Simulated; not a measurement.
For rock-salt MgSe, rVV10 (plane waves, PAW) gives:

```
Item                         Value
------------------  --------------
lattice constant a         5.532 Å
formation enthalpy  -1.243 eV/atom
```

### Question
What does r²SCAN-D4 (plane waves, PAW) give for the same quantities?

### Answer

- lattice constant a: 5.451 Å (decreases by 1.5 %)
- formation enthalpy: -1.493 eV/atom (moves by -0.250 eV/atom)

For comparison: lattice constant a 5.46 Å (measured, room temperature, no zero-point or thermal correction; as tabulated in Lucero et al. (2012), arXiv:1111.4515); formation enthalpy -1.52 eV/atom (measured, 298 K, no zero-point or thermal correction; as tabulated in Zhang et al. (2018), doi:10.1038/s41524-018-0065-z).

Changes are worked out from the printed values.

Formation enthalpies are taken against hcp Mg and trigonal Se. With r²SCAN-D4, a distance in at least one of these relaxed elements lies near a switch of the dispersion term, which can move that cell and with it the formation enthalpy.

Unless a cell is named, each level is at its own relaxed cell (rVV10 21.16, r²SCAN-D4 20.24 Å³/atom).

The program's density-functional and Hartree–Fock values are scalar-relativistic unless marked +SOC, with PAW data made under PBE.
